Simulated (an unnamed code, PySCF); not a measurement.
For zinc-blende InSb, HSE06-D3(BJ) in the unnamed code (PAW) gives:

- lattice constant a = 6.441 Å
- bulk modulus = 51.2 GPa
- cohesive energy = 3.10 eV/atom

Question: What does MP2 (GTH pseudopotentials, Gaussian basis; PySCF) give for the same quantities?

Answer: 
- lattice constant a: 6.567 Å (rises by 2.0 %)
- bulk modulus: 46.1 GPa (shrinks by 10.0 %)
- cohesive energy: 3.02 eV/atom (lower by 0.08 eV/atom, which is within the MP2 value's numerical uncertainty of about 0.16 eV/atom, so no clear change)

For comparison: lattice constant a 6.468 Å (measured, static lattice: zero-point anharmonic expansion removed; as tabulated in Mejia-Rodriguez and Trickey (2018), arXiv:1807.09216); bulk modulus 46.1 GPa (measured, 0 K value with the zero-point phonon effect removed; as tabulated in Mejia-Rodriguez and Trickey (2018), arXiv:1807.09216).

Changes are worked out from the printed values.

Unless a cell is named, each level is at its own relaxed cell (HSE06-D3(BJ) 33.40, MP2 35.40 Å³/atom).

Levels without +SOC leave out spin–orbit coupling, which shifts energies and cells of such heavy elements.

The unnamed code's density-functional and Hartree–Fock values are scalar-relativistic unless marked +SOC, with PAW data made under PBE.

The unnamed code is an electronic-structure program.
